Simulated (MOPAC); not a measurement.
**SF2 (SMILES FSF): PM6-DH+**

Wanted: a structure relaxation of SF2. 

Program for the calculation: MOPAC 23.2.5.

1 further run of the same task is left out (set aside as unsound or not needed).

**Experimental background.**

NIST-JANAF tables quotes, for the gas at 298.15 K: heat of formation -70.9 kcal/mol.

The results are compared with them further down.

### 1 The system as given

The species is SF2 (3 atoms), meant as a singlet with charge 0. SMILES: `FSF`. All atoms were displaced at random from a relaxed shape. The run starts from this shape.

Bond lengths: F1–S2 1.653 Å, S2–F3 1.639 Å. Angles: F1–S2–F3 97.2°.

### 2 A geometry optimisation at PM6-DH+

f2s.mop reads:

```
PM6-DH+ GRADIENTS EF DISP CYCLES=300 MULLIK GNORM=0.01 AUX(PRECISION=9) THREADS=1
F2S

F      0.470405     1.149598     0.370266
S     -0.626681     0.140796    -0.344008
F      0.165465    -1.263124    -0.050269
```

Started as:

```bash
$ mopac f2s.mop
```

f2s.out:

```text
MOPAC v23.2.5
PM6-DH+ CALCULATION RESULTS
[...]
 *  GNORM      - EXIT WHEN GRADIENT NORM DROPS BELOW 0.010
[...]
           Empirical Formula: F2 S  =     3 atoms
      MOLECULAR POINT GROUP   :   C2v
[...]
 CYCLE:     1 TIME:   0.004 TIME LEFT:  2.00D  GRAD.:    50.656 HEAT: -72.32676
[...]
 CYCLE:    19 TIME:   0.000 TIME LEFT:  2.00D  GRAD.:     0.012 HEAT: -74.06333
[...]
     SCF FIELD WAS ACHIEVED
[...]
                              SUM =        -74.06333 KCAL/MOL = FINAL HEAT OF FORMATION
          TOTAL ENERGY            =      -1115.78720 EV
          ELECTRONIC ENERGY       =      -1974.92074 EV
          CORE-CORE REPULSION     =        859.13355 EV
          COSMO AREA              =         77.71 SQUARE ANGSTROMS
          COSMO VOLUME            =         60.48 CUBIC ANGSTROMS
          GRADIENT NORM           =          0.01221          =       0.00705 PER ATOM
          IONIZATION POTENTIAL    =          9.526537 EV
          HOMO LUMO ENERGIES (EV) =         -9.527 -1.052
          NO. OF FILLED LEVELS    =         10
          MOLECULAR WEIGHT        =         70.0568         POINT GROUP:  C2v
[...]
                             CARTESIAN COORDINATES
   1    F        0.449842596     1.097624608     0.353436024
   2    S       -0.608342679     0.141289288    -0.333772802
   3    F        0.162205151    -1.211791410    -0.046734978
           Empirical Formula: F2 S  =     3 atoms
      MOLECULAR POINT GROUP   :   C2v
[...]
              NET ATOMIC CHARGES AND DIPOLE CONTRIBUTIONS
  ATOM NO.   TYPE          CHARGE      No. of ELECS.   s-Pop       p-Pop       d-Pop
    1          F          -0.197787        7.1978     1.97661     5.22117
    2          S           0.395598        5.6044     1.96025     3.40916     0.23499
    3          F          -0.197811        7.1978     1.97663     5.22119
 DIPOLE           X         Y         Z       TOTAL
 POINT-CHG.    -1.737     0.377    -0.926     2.004
 HYBRID         0.378    -0.082     0.201     0.436
 SUM           -1.360     0.295    -0.724     1.569
[...]
 * JOB ENDED NORMALLY *
[...]
```

Wall time 0.1 s (1 thread of Arm Neoverse N1, shared host).

Steps, from the record of the run:

```tsv
step	energy from the first frame kept (eV)	largest force (eV/Å)
0	0.0000	1.4607
1	-0.0722	0.3279
2	-0.0742	0.0711
3	-0.0745	0.0460
4	-0.0751	0.0781
5	-0.0753	0.0365
6	-0.0753	0.0119
7	-0.0753	0.0009
8	-0.0753	0.0003
9	-0.0753	0.0004
10	-0.0753	0.0003
11	-0.0753	0.0004
12	-0.0753	0.0003
13	-0.0753	0.0004
14	-0.0753	0.0005
15	-0.0753	0.0004
16	-0.0753	0.0004
17	-0.0753	0.0004
18	-0.0753	0.0003
```

After the run. Bond lengths: F1–S2 1.583 Å, S2–F3 1.583 Å. Angles: F1–S2–F3 96.4°.

### 3 Summary of results

Level: PM6-DH+.

```
               quantity           value
total energy at the end    -41.00442 Eh
          dipole moment          1.57 D
            HOMO energy        -9.53 eV
            LUMO energy        -1.05 eV
          HOMO–LUMO gap         8.47 eV
      dispersion energy    -0.03 kJ/mol
      heat of formation  -74.1 kcal/mol
```

At the final geometry: Bond lengths: F1–S2 1.583 Å, S2–F3 1.583 Å. Angles: F1–S2–F3 96.4°. The optimisation took 18 steps and changed the energy by -0.075 eV. The measured heat of formation at 298 K is -70.9 kcal/mol (NIST-JANAF tables); the method is off by -3.2 kcal/mol.
